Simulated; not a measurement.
# MgNH (triplet): correlated methods under varied settings at distance N1–Mg2 = 1.882 Å, part 2 of 2

Gaussian basis; the settings change from run to run. Earlier steps stand in the parts before.

## (5) MP2 on ROHF/def2-mTZVP

in.yaml

```yaml
crystal:
  periodic: [false, false, false]
  atoms:
    - {symbol: N, position_ang: [0.000000, 0.000000, 0.290233]}
    - {symbol: Mg, position_ang: [0.000000, 0.000000, -1.591467]}
    - {symbol: H, position_ang: [0.000000, 0.000000, 1.301233]}
basis:
  gaussian: {orbitals: def2-mTZVP}
magnetization: {spin_polarized: false, initial_magnetization: 2}
correlation: {method: mp2, electrons: all}
accuracy: high
output: {forces: true}
```

Started as:

```
> dft run in.yaml --threads 1 --pin off --events-out ev --progress --plain --max-ram 2393MiB
```

Log, cut to the lines that bear on the results:

```text
Functional definition: HF
  name "HF"
  cite "Fock, Z. Phys. 61, 126 (1930) doi:10.1007/BF01340294"
  parent pbe
[...]
627 factors; integrals over basis functions are off by at most 3.6e-9 eV
[...]
mean field -6927.57172279 eV, -254.5835651358 hartree, gradient 5.2e-8 eV, S^2 2.000000; 5 other end points of the search recorded, 0 dependent functions left out
[...]
reference -6927.57172279 eV, -254.5835651358 hartree; 11, 9 occupied and 25, 27 virtual orbitals, 627 factors
second order -6.61019994 eV of doubles, -0.06809395 eV of singles
[...]
Total energy: -6934.25001669 eV, -254.8289879098 hartree
Atom 0 at     0.000000     0.000000     0.290233 Å, force    -0.000000     0.000000     0.140389 eV/Å
Atom 1 at     0.000000     0.000000    -1.591467 Å, force     0.000000    -0.000000    -0.242344 eV/Å
Atom 2 at     0.000000     0.000000     1.301233 Å, force     0.000000    -0.000000     0.101955 eV/Å
Dipole moment:    -0.000000     0.000000    -0.553411 e Å
```

Wall time 0.93 s (1 thread of Arm Neoverse V2, shared host).

## (6) HF (ROHF)/6-31G

Edit in.yaml of step 5 so:

```diff
@@ -7,6 +7,6 @@
 basis:
-  gaussian: {orbitals: def2-mTZVP}
+  gaussian: {orbitals: 6-31G}
 magnetization: {spin_polarized: false, initial_magnetization: 2}
-correlation: {method: mp2, electrons: all}
+hamiltonian: {xc: hf}
 accuracy: high
-output: {forces: true}
+output: {forces: true, orbitals: {seedname: orbitals}}
```

Same command.

Log, cut to the lines that bear on the results:

```text
Functional definition: HF
  name "HF"
  cite "Fock, Z. Phys. 61, 126 (1930) doi:10.1007/BF01340294"
  parent pbe
[...]
527 factors; integrals over basis functions are off by at most 3.2e-9 eV
[...]
mean field -6926.72763762 eV, -254.5525455779 hartree, gradient 2.9e-8 eV, S^2 2.000000; 0 other end points of the search recorded, 0 dependent functions left out
[...]
reference -6926.72763762 eV, -254.5525455779 hartree; 11, 9 occupied and 13, 15 virtual orbitals, 527 factors
Total energy: -6926.72763762 eV, -254.5525455779 hartree
Atom 0 at     0.000000     0.000000     0.290233 Å, force    -0.000000    -0.000000     0.558721 eV/Å
Atom 1 at     0.000000     0.000000    -1.591467 Å, force    -0.000000    -0.000000     0.013165 eV/Å
Atom 2 at     0.000000     0.000000     1.301233 Å, force     0.000000    -0.000000    -0.571885 eV/Å
Dipole moment:     0.000000    -0.000000    -0.218982 e Å
```

It took 0.36 s on 1 thread of Arm Neoverse V2, shared host.

## (7) CASCI(6,4)/6-31G

Edit in.yaml of step 6 so:

```diff
@@ -9,4 +9,3 @@
 magnetization: {spin_polarized: false, initial_magnetization: 2}
-hamiltonian: {xc: hf}
-accuracy: high
-output: {forces: true, orbitals: {seedname: orbitals}}
+correlation: {active_space: {window: {electrons: 6, orbitals: 4}, fixed_orbitals: true, states: [{multiplicity: 3, weights: [1, 1, 1, 1]}], root: 3}}
+output: {forces: true}
```

The command is unchanged.

Log, cut to the lines that bear on the results:

```text
Functional definition: HF
  name "HF"
  cite "Fock, Z. Phys. 61, 126 (1930) doi:10.1007/BF01340294"
  parent pbe
[...]
501 factors; integrals over basis functions are off by at most 1.4e-7 eV
[...]
mean field -6926.72763760 eV, -254.5525455771 hartree, gradient 2.7e-6 eV, S^2 2.000000; 5 other end points of the search recorded, 0 dependent functions left out
reference -6926.72763760 eV, -254.5525455771 hartree; 11, 9 occupied and 13, 15 virtual orbitals, 501 factors
state -6926.72763760 eV, -254.5525455771 hartree
state -6926.61361971 eV, -254.5483554970 hartree
state -6921.83766289 eV, -254.3728423212 hartree
state -6920.98067027 eV, -254.3413484234 hartree
[...]
Total energy: -6920.98067027 eV, -254.3413484234 hartree
Atom 0 at     0.000000     0.000000     0.290233 Å, force    -0.000000    -0.000000    -1.176986 eV/Å
Atom 1 at     0.000000     0.000000    -1.591467 Å, force     0.000000    -0.000000     0.244072 eV/Å
Atom 2 at     0.000000     0.000000     1.301233 Å, force     0.000000     0.000000     0.932913 eV/Å
Dipole moment:     0.000000     0.000000    -0.197709 e Å
```

It took 0.42 s on 1 thread of Arm Neoverse V2, shared host.


## (8) NEVPT2(4,5)/def2-mTZVP

in.yaml

```yaml
crystal:
  periodic: [false, false, false]
  atoms:
    - {symbol: N, position_ang: [0.000000, 0.000000, 0.290233]}
    - {symbol: Mg, position_ang: [0.000000, 0.000000, -1.591467]}
    - {symbol: H, position_ang: [0.000000, 0.000000, 1.301233]}
basis:
  gaussian: {orbitals: def2-mTZVP}
magnetization: {spin_polarized: false, initial_magnetization: 2}
correlation: {method: sc_nevpt2, electrons: outside_noble_gas, active_space: {window: {electrons: 4, orbitals: 5}}}
```

Launched as before.

Log, cut to the lines that bear on the results:

```text
Functional definition: HF
  name "HF"
  cite "Fock, Z. Phys. 61, 126 (1930) doi:10.1007/BF01340294"
  parent pbe
[...]
336 factors; integrals over basis functions are off by at most 1.2e-3 eV
[...]
mean field -6927.57166497 eV, -254.5835630108 hartree, gradient 2.4e-6 eV, S^2 2.000000; 5 other end points of the search recorded, 0 dependent functions left out
reference -6927.57166497 eV, -254.5835630108 hartree; 11, 9 occupied and 25, 27 virtual orbitals, 336 factors
state -6928.28183739 eV, -254.6096613658 hartree
state -6928.28183739 eV, -254.6096613658 hartree; corrected -6931.81487249 eV, -254.7394980111 hartree
state -6926.70206428 eV, -254.5516057751 hartree
state -6926.70206428 eV, -254.5516057751 hartree; corrected -6929.64839926 eV, -254.6598815883 hartree
state -6928.28183739 eV, -254.6096613658 hartree; corrected -6931.81487249 eV, -254.7394980111 hartree
Total energy: -6931.81487249 eV, -254.7394980111 hartree
```

Run time: 1.9 s. Hardware: 1 thread of Arm Neoverse V2, shared host.

From the report: 100 determinants; active occupations 1.98, 1.00, 0.99, 0.02, 0.01.

## (9) CCSDT on ROHF/6-31G

in.yaml

```yaml
crystal:
  periodic: [false, false, false]
  atoms:
    - {symbol: N, position_ang: [0.000000, 0.000000, 0.290233]}
    - {symbol: Mg, position_ang: [0.000000, 0.000000, -1.591467]}
    - {symbol: H, position_ang: [0.000000, 0.000000, 1.301233]}
basis:
  gaussian: {orbitals: 6-31G}
magnetization: {spin_polarized: false, initial_magnetization: 2}
correlation: {method: ccsdt, electrons: outside_noble_gas}
```

The command is unchanged.

Log, cut to the lines that bear on the results:

```text
Functional definition: HF
  name "HF"
  cite "Fock, Z. Phys. 61, 126 (1930) doi:10.1007/BF01340294"
  parent pbe
[...]
501 factors; integrals over basis functions are off by at most 1.4e-7 eV
[...]
mean field -6926.72763760 eV, -254.5525455771 hartree, gradient 2.7e-6 eV, S^2 2.000000; 5 other end points of the search recorded, 0 dependent functions left out
[...]
determinant -6926.72763760 eV, -254.5525455771 hartree, with singles and doubles -6929.59446686 eV, -254.6578996093 hartree
determinant -6924.94740734 eV, -254.4871233218 hartree, with singles and doubles -6927.82189918 eV, -254.5927589484 hartree
6 core orbitals not correlated: weight in the atoms' cores, before any rotation towards them, 1.000 or more for the frozen orbitals, at most 0.000 for the correlated occupied ones
reference -6926.72763760 eV, -254.5525455771 hartree; 5, 3 occupied and 13, 15 virtual orbitals, 501 factors
second order -2.48295593 eV of doubles, -0.02120159 eV of singles
cycle   1  -2.68456119 eV  change   -1.8e-1 eV  update   6.9e-2
[...]
cycle  23  -2.93816691 eV  change   -2.6e-7 eV  update   3.6e-7
Total energy: -6929.66580451 eV, -254.6605212196 hartree
```

It took 1.4 s on 1 thread of Arm Neoverse V2, shared host.

From the report: correlation -2.9382 eV; T1 0.028; largest double amplitude 0.05.

## (10) BCCD on ROHF/6-31G

Edit in.yaml of step 9 so:

```diff
@@ -9,2 +9,2 @@
 magnetization: {spin_polarized: false, initial_magnetization: 2}
-correlation: {method: ccsdt, electrons: outside_noble_gas}
+correlation: {method: bccd, electrons: valence}
```

Same command.

Log, cut to the lines that bear on the results:

```text
Functional definition: HF
  name "HF"
  cite "Fock, Z. Phys. 61, 126 (1930) doi:10.1007/BF01340294"
  parent pbe
[...]
296 factors; integrals over basis functions are off by at most 2.7e-4 eV
[...]
mean field -6926.72735516 eV, -254.5525351976 hartree, gradient 2.7e-6 eV, S^2 2.000000; 5 other end points of the search recorded, 0 dependent functions left out
[...]
determinant -6926.72735516 eV, -254.5525351976 hartree, with singles and doubles -6929.67022230 eV, -254.6606835703 hartree
determinant -6924.94714576 eV, -254.4871137088 hartree, with singles and doubles -6927.89820458 eV, -254.5955631204 hartree
2 core orbitals not correlated: weight in the atoms' cores, before any rotation towards them, 1.000 or more for the frozen orbitals, at most 0.000 for the correlated occupied ones
reference -6926.72735516 eV, -254.5525351976 hartree; 9, 7 occupied and 13, 15 virtual orbitals, 296 factors
second order -2.55964208 eV of doubles, -0.02163823 eV of singles
cycle   1  -2.92825161 eV  change    1.5e-2 eV  update   1.2e-2
[...]
cycle  10  -2.92978277 eV  change    1.5e-6 eV  update   1.0e-5
Total energy: -6929.65713793 eV, -254.6602027287 hartree
```

Wall time 0.78 s (1 thread of Arm Neoverse V2, shared host).

From the report: correlation -2.9298 eV; largest double amplitude 0.05.

## (11) The runs in one table

Where basis and cores are those of an earlier FCI/6-31G run (-6929.6733 eV), and the records show the same count of frozen orbitals and kind of state, the miss against it is given; a blank cell means that this couldn't be shown. † marks a result that the program doubts.

```tsv
level	correlated	functions	energy (eV)	from FCI (meV)	time
MRCISD+Q(4,6)/6-31G †	valence	24	-6929.7225		3.2 s
HF (ROHF)/6-31G		24	-6926.7274	2945.9	0.15 s
MRCISD+Q(4,6)/6-31G (mean of several states)	outside noble gas	24	-6927.7738		2.4 s
MP2 on ROHF/def2-mTZVP	all	36	-6934.2500		0.93 s
HF (ROHF)/6-31G		24	-6926.7276	2945.6	0.36 s
CASCI(6,4)/6-31G (excited root 3 of an average)		24	-6920.9807		0.42 s
NEVPT2(4,5)/def2-mTZVP	outside noble gas	36	-6931.8149		1.9 s
CCSDT on ROHF/6-31G	outside noble gas	24	-6929.6658	7.5	1.4 s
BCCD on ROHF/6-31G	valence	24	-6929.6571		0.78 s
```

## (12) Summary of results

What follows sums up all 2 parts.

```
quantity                         value
    runs                             9
quickest       HF (ROHF)/6-31G, 0.15 s
 slowest  MRCISD+Q(4,6)/6-31G †, 3.2 s
```

What this shows: Total energies in different bases, with other cores or another treatment of relativity can't be set against each other. MRCISD+Q(4,6)/6-31G † took 22 times as long as HF (ROHF)/6-31G; the jobs differ in more than the method. Hartree-Fock, CASSCF and CASCI lack dynamic correlation by design.
